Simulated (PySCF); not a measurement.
# SF5 radical: a look at the electrons

Aim: take SF5 radical and analyse its density (charges, bond critical points, surface potential), see where an electron leaves and enters and measure its response to a uniform field.

Method: levels as typed in each script, gas phase, geometry from GFN2-xTB; program: PySCF 2.14.0.

## Step 1: The starting structure

6 atoms, charge 0, spin multiplicity 2.

Bond lengths: F1–S2 1.700 Å, S2–F3 1.700 Å, S2–F4 1.700 Å, S2–F5 1.637 Å, S2–F6 1.700 Å. Angles: F1–S2–F3 89.8°, F1–S2–F4 89.9°, F1–S2–F5 92.8°, F1–S2–F6 174.4°, F3–S2–F4 174.4°, F3–S2–F5 92.8°, F3–S2–F6 89.9°, F4–S2–F5 92.8°, F4–S2–F6 89.9°, F5–S2–F6 92.7°.

Geometry (Å):

```xyz
6
charge 0, multiplicity 2
F    -1.2589   -1.1394   -0.2739
S    -0.0003   -0.0001   -0.1927
F    -1.1402    1.2578   -0.2753
F     1.1390   -1.2588   -0.2757
F     0.0022    0.0015    1.4441
F     1.2585    1.1391   -0.2765
```

## Step 2: Density, bond paths and surface potential (TPSS/def2-svp)

The input, input.py:

```python
import numpy as np
from pyscf import gto, scf, dft
from pyscf.scf import atom_ks, atom_hf
from scipy.linalg import block_diag

def solve(mol, dm0=None, hcore=None):
    mf = (dft.UKS if mol.spin else dft.RKS)(mol, xc='tpss')
    mf.grids.level = 3
    mf = mf.density_fit(auxbasis='def2-universal-jkfit')
    mf.conv_tol, mf.max_cycle = 1e-8, 80
    if hcore is not None:
        mf.get_hcore = lambda *args: hcore
    mf.kernel(dm0)
    if not mf.converged:
        mf = mf.newton().run(mf.mo_coeff, mf.mo_occ, max_cycle=30)
    assert mf.converged, 'SCF not converged'
    return mf

mol = gto.M(atom='''
F     -1.25894    -1.13936    -0.27390
S     -0.00027    -0.00012    -0.19271
F     -1.14024     1.25777    -0.27534
F      1.13901    -1.25880    -0.27574
F      0.00220     0.00146     1.44410
F      1.25845     1.13914    -0.27652
''', basis='def2-svp', charge=0, spin=1, verbose=4)
mf = solve(mol)
mf.analyze()
# spherically averaged free atoms, for the promolecule
atm = atom_ks.get_atm_nrks(mol, xc='tpss')
pro = block_diag(*[(atm[a[0]][2] * atm[a[0]][3]) @ atm[a[0]][2].T for a in mol._atom])
np.savez('result.npz', e=mf.e_tot, c=mf.mo_coeff, occ=mf.mo_occ, eps=mf.mo_energy, pro=pro, dip=mf.dip_moment(verbose=0), s2=mf.spin_square()[0])
```

On the command line:

```sh
> OMP_NUM_THREADS=1 python input.py
```

The log of the run:

```text
[ENV] PYSCF_TMPDIR <dir>
[ENV] PYSCF_MAX_MEMORY 1650
[INPUT] verbose = 4
[INPUT] num. atoms = 6
[INPUT] num. electrons = 61
[INPUT] charge = 0
[INPUT] spin (= nelec alpha-beta = 2S) = 1
[INPUT] symmetry False subgroup None
[INPUT] Mole.unit = angstrom
[INPUT] Symbol           X                Y                Z      unit          X                Y                Z       unit  Magmom
[INPUT]  1 F     -1.258940000000  -1.139360000000  -0.273900000000 AA   -2.379051807260  -2.153078357284  -0.517595985518 Bohr   0.0
[INPUT]  2 S     -0.000270000000  -0.000120000000  -0.192710000000 AA   -0.000510226054  -0.000226767135  -0.364169121465 Bohr   0.0
[INPUT]  3 F     -1.140240000000   1.257770000000  -0.275340000000 AA   -2.154741316274   2.376840827694  -0.520317191138 Bohr   0.0
[INPUT]  4 F      1.139010000000  -1.258800000000  -0.275740000000 AA    2.152416953141  -2.378787245602  -0.521073081588 Bohr   0.0
[INPUT]  5 F      0.002200000000   0.001460000000   1.444100000000 AA    0.004157397474   0.002759000142   2.728953496484 Bohr   0.0
[INPUT]  6 F      1.258450000000   1.139140000000  -0.276520000000 AA    2.378125841459   2.152662617537  -0.522547067965 Bohr   0.0

nuclear repulsion = 393.501720782141
number of shells = 38
number of NR pGTOs = 156
number of NR cGTOs = 88
basis = def2-svp
ecp = {}

******** <class 'pyscf.df.df_jk.DFUKS'> ********
method = DFUKS
initial guess = minao
damping factor = 0
level_shift factor = 0
DIIS = <class 'pyscf.scf.diis.CDIIS'>
diis_start_cycle = 1
diis_space = 8
diis_damp = 0
SCF conv_tol = 1e-08
SCF conv_tol_grad = None
SCF max_cycles = 80
direct_scf = False
number electrons alpha = 31  beta = 30
XC library pyscf.dft.libxc version 7.0.0
    S. Lehtola, C. Steigemann, M. J.T. Oliveira, and M. A.L. Marques.,  SoftwareX 7, 1–5 (2018)
XC functionals = tpss
    J. Tao, J. P. Perdew, V. N. Staroverov, and G. E. Scuseria.,  Phys. Rev. Lett. 91, 146401 (2003)
    J. P. Perdew, J. Tao, V. N. Staroverov, and G. E. Scuseria.,  J. Chem. Phys. 120, 6898 (2004)
    J. Tao, J. P. Perdew, V. N. Staroverov, and G. E. Scuseria.,  Phys. Rev. Lett. 91, 146401 (2003)
    J. P. Perdew, J. Tao, V. N. Staroverov, and G. E. Scuseria.,  J. Chem. Phys. 120, 6898 (2004)
radial grids:
    Treutler-Ahlrichs [JCP 102, 346 (1995); DOI:10.1063/1.469408] (M4) radial grids

becke partition: Becke, JCP 88, 2547 (1988); DOI:10.1063/1.454033
pruning grids: <function nwchem_prune at 0x784689197600>
grids dens level: 3
symmetrized grids: False
atomic radii adjust function: <function treutler_atomic_radii_adjust at 0x784689197ba0>
small_rho_cutoff = 0
Set gradient conv threshold to 0.0001
tot grids = 90192
init E= -897.468928009551
[... the frontier-level lines of each cycle are left out ...]


cycle= 1 E= -896.426913244092  delta_E= 1.04  |g|= 0.973  |ddm|= 2.05
cycle= 2 E= -894.892408613842  delta_E= 1.53  |g|= 2.29  |ddm|= 2.29
cycle= 3 E= -896.783218011457  delta_E= -1.89  |g|= 0.152  |ddm|=  1.6
cycle= 4 E= -896.779137603996  delta_E= 0.00408  |g|= 0.186  |ddm|= 0.232
cycle= 5 E= -896.791166699837  delta_E= -0.012  |g|= 0.0183  |ddm|= 0.13
cycle= 6 E= -896.791318278529  delta_E= -0.000152  |g|= 0.00245  |ddm|= 0.0199
cycle= 7 E= -896.791321179619  delta_E= -2.9e-06  |g|= 0.0012  |ddm|= 0.00339
cycle= 8 E= -896.791321347887  delta_E= -1.68e-07  |g|= 0.00112  |ddm|= 0.0017
cycle= 9 E= -896.79132181964  delta_E= -4.72e-07  |g|= 0.000157  |ddm|= 0.00098
cycle= 10 E= -896.791321825336  delta_E= -5.7e-09  |g|= 0.000129  |ddm|= 0.000253
cycle= 11 E= -896.791321830439  delta_E= -5.1e-09  |g|= 5.63e-05  |ddm|= 0.000132
Extra cycle  E= -896.791321823636  delta_E= 6.8e-09  |g|= 0.000148  |ddm|= 0.000158
converged SCF energy = -896.791321823636  <S^2> = 0.75350302  2S+1 = 2.0035
**** SCF Summaries ****
Total Energy =                        -896.791321823635599
Nuclear Repulsion Energy =             393.501720782141035
One-electron Energy =                -2027.422675583565251
Two-electron Energy =                  737.129632977788560
Two-electron Coulomb Energy =          815.117611738354526
DFT Exchange-Correlation Energy =      -77.987978760565980
**** MO energy ****
                             alpha | beta                alpha | beta
MO #1   energy= -88.6865082899296  | -88.6836329490738  occ= 1 | 1
MO #2   energy= -24.5020082868942  | -24.5021242126078  occ= 1 | 1
MO #3   energy= -24.4667667554477  | -24.460984805398   occ= 1 | 1
MO #4   energy= -24.4667254042712  | -24.4609466997973  occ= 1 | 1
MO #5   energy= -24.4666771648896  | -24.46089391998    occ= 1 | 1
MO #6   energy= -24.4665298704941  | -24.4607501958759  occ= 1 | 1
MO #7   energy= -8.04898789283212  | -8.04572632389095  occ= 1 | 1
MO #8   energy= -6.03506157523905  | -6.03240716130371  occ= 1 | 1
MO #9   energy= -6.03506004081367  | -6.03240548152792  occ= 1 | 1
MO #10  energy= -6.03333585845689  | -6.02705498244949  occ= 1 | 1
MO #11  energy= -1.22654741874736  | -1.22160488820648  occ= 1 | 1
MO #12  energy= -1.14491841961494  | -1.13836621360812  occ= 1 | 1
MO #13  energy= -1.13587662756587  | -1.12447087138554  occ= 1 | 1
MO #14  energy= -1.135812003722    | -1.12440880405181  occ= 1 | 1
MO #15  energy= -1.10492321221853  | -1.0929629954385   occ= 1 | 1
MO #16  energy= -0.753918108045515 | -0.739476487894881 occ= 1 | 1
MO #17  energy= -0.569302404907806 | -0.558434943218584 occ= 1 | 1
MO #18  energy= -0.569271420482171 | -0.558404487894629 occ= 1 | 1
MO #19  energy= -0.569022841813695 | -0.553108084155414 occ= 1 | 1
MO #20  energy= -0.45251152939164  | -0.444543594018878 occ= 1 | 1
MO #21  energy= -0.451041744549292 | -0.444523512101273 occ= 1 | 1
MO #22  energy= -0.451019645063532 | -0.443116900332679 occ= 1 | 1
MO #23  energy= -0.446729851424042 | -0.43306798071952  occ= 1 | 1
MO #24  energy= -0.421371787791922 | -0.415000632801938 occ= 1 | 1
MO #25  energy= -0.389817178227446 | -0.385884361854555 occ= 1 | 1
MO #26  energy= -0.389785822067025 | -0.385841506071443 occ= 1 | 1
MO #27  energy= -0.389720541542976 | -0.380609350662446 occ= 1 | 1
MO #28  energy= -0.386356674571058 | -0.380177847389839 occ= 1 | 1
MO #29  energy= -0.386315370673798 | -0.380132856953788 occ= 1 | 1
MO #30  energy= -0.359706559978008 | -0.355529253329373 occ= 1 | 1
MO #31  energy= -0.289633613578748 | -0.237301322764322 occ= 1 | 0
MO #32  energy= -0.114422273562194 | -0.0994447891864718 occ= 0 | 0
...
pop of  0 F 3dz^2     0.00030 | 0.00027
pop of  0 F 3dxz      0.00023 | 0.00022
pop of  0 F 3dx2-y2    0.00042 | 0.00040
pop of  1 S 1s        1.00000 | 1.00000
pop of  1 S 2s        0.99994 | 0.99990
pop of  1 S 3s        0.86661 | 0.66575
pop of  1 S 4s        0.00843 | 0.00785
pop of  1 S 2px       0.99992 | 0.99993
pop of  1 S 2py       0.99992 | 0.99993
pop of  1 S 2pz       0.99994 | 0.99993
pop of  1 S 3px       0.38806 | 0.40020
pop of  1 S 3py       0.38809 | 0.40023
pop of  1 S 3pz       0.57391 | 0.37389
pop of  1 S 4px       0.00971 | 0.00992
pop of  1 S 4py       0.00971 | 0.00992
pop of  1 S 4pz       0.00926 | 0.00800
pop of  1 S 3dxy      0.01802 | 0.01988
pop of  1 S 3dyz      0.01220 | 0.01196
pop of  1 S 3dz^2     0.02293 | 0.01197
pop of  1 S 3dxz      0.01220 | 0.01196
pop of  1 S 3dx2-y2    0.01371 | 0.01380
pop of  2 F 1s        0.99998 | 0.99998
pop of  2 F 2s        0.96499 | 0.96286
pop of  2 F 3s        0.00220 | 0.00194
pop of  2 F 2px       0.91244 | 0.85487
pop of  2 F 2py       0.89867 | 0.82828
pop of  2 F 2pz       0.96949 | 0.94637
pop of  2 F 3px       0.00062 | 0.00055
pop of  2 F 3py       0.00062 | 0.00052
pop of  2 F 3pz       0.00055 | 0.00046
pop of  2 F 3dxy      0.00086 | 0.00084
pop of  2 F 3dyz      0.00023 | 0.00022
pop of  2 F 3dz^2     0.00030 | 0.00027
pop of  2 F 3dxz      0.00019 | 0.00018
pop of  2 F 3dx2-y2    0.00042 | 0.00040
pop of  3 F 1s        0.99998 | 0.99998
pop of  3 F 2s        0.96500 | 0.96288
pop of  3 F 3s        0.00220 | 0.00194
pop of  3 F 2px       0.91262 | 0.85501
pop of  3 F 2py       0.89855 | 0.82810
pop of  3 F 2pz       0.96950 | 0.94640
pop of  3 F 3px       0.00063 | 0.00055
pop of  3 F 3py       0.00062 | 0.00051
pop of  3 F 3pz       0.00055 | 0.00046
pop of  3 F 3dxy      0.00086 | 0.00084
pop of  3 F 3dyz      0.00023 | 0.00022
pop of  3 F 3dz^2     0.00029 | 0.00027
pop of  3 F 3dxz      0.00019 | 0.00018
pop of  3 F 3dx2-y2    0.00042 | 0.00040
pop of  4 F 1s        0.99998 | 0.99998
pop of  4 F 2s        0.95871 | 0.95689
pop of  4 F 3s        0.00316 | 0.00183
pop of  4 F 2px       0.97114 | 0.97207
pop of  4 F 2py       0.97113 | 0.97206
pop of  4 F 2pz       0.75234 | 0.75665
pop of  4 F 3px       0.00064 | 0.00069
pop of  4 F 3py       0.00064 | 0.00069
pop of  4 F 3pz       0.00062 | 0.00048
pop of  4 F 3dxy      0.00002 | 0.00002
pop of  4 F 3dyz      0.00057 | 0.00057
pop of  4 F 3dz^2     0.00157 | 0.00158
pop of  4 F 3dxz      0.00057 | 0.00057
pop of  4 F 3dx2-y2    0.00001 | 0.00001
pop of  5 F 1s        0.99998 | 0.99998
pop of  5 F 2s        0.96500 | 0.96288
pop of  5 F 3s        0.00220 | 0.00194
pop of  5 F 2px       0.89854 | 0.82792
pop of  5 F 2py       0.91264 | 0.85508
pop of  5 F 2pz       0.96952 | 0.94645
pop of  5 F 3px       0.00062 | 0.00051
pop of  5 F 3py       0.00063 | 0.00055
pop of  5 F 3pz       0.00055 | 0.00046
pop of  5 F 3dxy      0.00086 | 0.00084
pop of  5 F 3dyz      0.00019 | 0.00018
pop of  5 F 3dz^2     0.00029 | 0.00027
pop of  5 F 3dxz      0.00023 | 0.00022
pop of  5 F 3dx2-y2    0.00042 | 0.00040
In total            31.00000 | 30.00000
 ** Mulliken atomic charges   ( Nelec_alpha | Nelec_beta ) **
charge of  0F =     -0.34921  (     4.75146      4.59775 )
charge of  1S =      1.72243  (     7.33257      6.94500 )
charge of  2F =     -0.34931  (     4.75156      4.59775 )
charge of  3F =     -0.34938  (     4.75164      4.59774 )
charge of  4F =     -0.32517  (     4.66111      4.66406 )
charge of  5F =     -0.34936  (     4.75166      4.59770 )
Dipole moment(X, Y, Z, Debye): -0.00296, -0.00070, -0.38829
Spherically averaged atomic KS for {'F', 'S'}

******** <class 'pyscf.scf.atom_ks.AtomSphAverageRKS'> ********
method = AtomSphAverageRKS
initial guess = vsap
damping factor = 0
level_shift factor = 0
diis_start_cycle = 1
diis_space = 12
SCF conv_tol = 1e-09
SCF conv_tol_grad = None
SCF max_cycles = 50
direct_scf = True
direct_scf_tol = 1e-13
XC library pyscf.dft.libxc version 7.0.0
    S. Lehtola, C. Steigemann, M. J.T. Oliveira, and M. A.L. Marques.,  SoftwareX 7, 1–5 (2018)
XC functionals = tpss
    J. Tao, J. P. Perdew, V. N. Staroverov, and G. E. Scuseria.,  Phys. Rev. Lett. 91, 146401 (2003)
    J. P. Perdew, J. Tao, V. N. Staroverov, and G. E. Scuseria.,  J. Chem. Phys. 120, 6898 (2004)
    J. Tao, J. P. Perdew, V. N. Staroverov, and G. E. Scuseria.,  Phys. Rev. Lett. 91, 146401 (2003)
    J. P. Perdew, J. Tao, V. N. Staroverov, and G. E. Scuseria.,  J. Chem. Phys. 120, 6898 (2004)
radial grids:
    Treutler-Ahlrichs [JCP 102, 346 (1995); DOI:10.1063/1.469408] (M4) radial grids

becke partition: Becke, JCP 88, 2547 (1988); DOI:10.1063/1.454033
pruning grids: <function nwchem_prune at 0x784689197600>
grids dens level: 3
symmetrized grids: False
atomic radii adjust function: <function treutler_atomic_radii_adjust at 0x784689197ba0>
User specified grid scheme (100, 434)
small_rho_cutoff = 0
Set gradient conv threshold to 3.16228e-05
tot grids = 25232
init E= 293.893812367913
cycle= 1 E= 293.892937187651  delta_E= -0.000875  |g|=    0  |ddm|= 0.118
cycle= 2 E= 293.892921803579  delta_E= -1.54e-05  |g|=    0  |ddm|= 0.0811
cycle= 3 E= 293.892090633575  delta_E= -0.000831  |g|=    0  |ddm|= 0.0405
cycle= 4 E= 293.892090632964  delta_E= -6.11e-10  |g|=    0  |ddm|= 0.000438
Extra cycle  E= 293.892090632369  delta_E= -5.95e-10  |g|=    0  |ddm|= 0.000431
Atomic HF for atom  F  converged. SCF energy = 293.892090632369

******** <class 'pyscf.scf.atom_ks.AtomSphAverageRKS'> ********
method = AtomSphAverageRKS
initial guess = vsap
damping factor = 0
level_shift factor = 0
diis_start_cycle = 1
diis_space = 12
SCF conv_tol = 1e-09
SCF conv_tol_grad = None
SCF max_cycles = 50
direct_scf = True
direct_scf_tol = 1e-13
XC library pyscf.dft.libxc version 7.0.0
    S. Lehtola, C. Steigemann, M. J.T. Oliveira, and M. A.L. Marques.,  SoftwareX 7, 1–5 (2018)
XC functionals = tpss
    J. Tao, J. P. Perdew, V. N. Staroverov, and G. E. Scuseria.,  Phys. Rev. Lett. 91, 146401 (2003)
    J. P. Perdew, J. Tao, V. N. Staroverov, and G. E. Scuseria.,  J. Chem. Phys. 120, 6898 (2004)
    J. Tao, J. P. Perdew, V. N. Staroverov, and G. E. Scuseria.,  Phys. Rev. Lett. 91, 146401 (2003)
    J. P. Perdew, J. Tao, V. N. Staroverov, and G. E. Scuseria.,  J. Chem. Phys. 120, 6898 (2004)
radial grids:
    Treutler-Ahlrichs [JCP 102, 346 (1995); DOI:10.1063/1.469408] (M4) radial grids

becke partition: Becke, JCP 88, 2547 (1988); DOI:10.1063/1.454033
pruning grids: <function nwchem_prune at 0x784689197600>
grids dens level: 3
symmetrized grids: False
atomic radii adjust function: <function treutler_atomic_radii_adjust at 0x784689197ba0>
User specified grid scheme (100, 434)
small_rho_cutoff = 0
Set gradient conv threshold to 3.16228e-05
tot grids = 23744
init E= -4.4514197055106
cycle= 1 E= -4.45252944182465  delta_E= -0.00111  |g|=    0  |ddm|= 0.0621
cycle= 2 E= -4.45255545638685  delta_E= -2.6e-05  |g|=    0  |ddm|= 0.0255
cycle= 3 E= -4.45256119623457  delta_E= -5.74e-06  |g|=    0  |ddm|= 0.0141
cycle= 4 E= -4.45256329292312  delta_E= -2.1e-06  |g|=    0  |ddm|= 0.0071
cycle= 5 E= -4.45256358391202  delta_E= -2.91e-07  |g|=    0  |ddm|= 0.0032
cycle= 6 E= -4.45256369204054  delta_E= -1.08e-07  |g|=    0  |ddm|= 0.0016
cycle= 7 E= -4.45256370649633  delta_E= -1.45e-08  |g|=    0  |ddm|= 0.000714
cycle= 8 E= -4.45256371274212  delta_E= -6.25e-09  |g|=    0  |ddm|= 0.000214
cycle= 9 E= -4.45256371285501  delta_E= -1.13e-10  |g|=    0  |ddm|= 6.31e-05
Extra cycle  E= -4.4525637128898  delta_E= -3.48e-11  |g|=    0  |ddm|= 3.5e-05
Atomic HF for atom  S  converged. SCF energy = -4.4525637128898
```

It took 26 s on 1 thread of Intel Xeon Platinum 8259CL at 2.50GHz (Skylake/Cascade Lake), shared host; peak memory 0.42 GiB.

The free atoms at the end serve only for the promolecule density; their printed energies are not used.

## Step 3: Post-processing

Deformation density: the molecule less spherical free atoms.

S2–F3 and S2–F4: −0.01 e/Å³ at the bond critical point (bond length 1.70 Å, Mayer order 0.8). S2–F5: −0.04 e/Å³ at the bond critical point (bond length 1.64 Å, Mayer order 0.9). In all, 1.3 electrons are displaced relative to the promolecule. A small or negative value marks a very polar bond or one between electron-rich atoms, whose free-atom densities already overlap strongly.

Topology of the density (QTAIM).

6 nuclei, 5 bond, 0 ring and 0 cage critical points: 6 − 5 + 0 − 0 = 1, as the Poincaré–Hopf relation requires.

```csv
bond,length (Å),ρ (a.u.),∇²ρ (a.u.),ε,H (a.u.)
S2–F5,1.637,0.191,−0.06,0.00,−0.193
F1–S2 (×4),1.700,0.174,−0.09,0.09,−0.140
```

Shared-shell (covalent): ρ = 0.191, ∇²ρ = −0.06, H = −0.193 a.u.

On the 0.001 a.u. surface of the density.

The lowest local ionisation energy is 11.9 eV, 2.0 Å from S2. Further minima include 12.5 eV, 1.6 Å from F1, and at symmetry-equivalent points; 12.5 eV, 1.6 Å from F3, and at symmetry-equivalent points. For comparison, the highest occupied orbital lies at −7.9 eV.

Spin density.

Hirshfeld spin populations: S2 +0.37 and F1, F3, F4 and F6 +0.16. ⟨S²⟩ = 0.75, against 0.75 for a pure state.

[end of part 1 of 3]
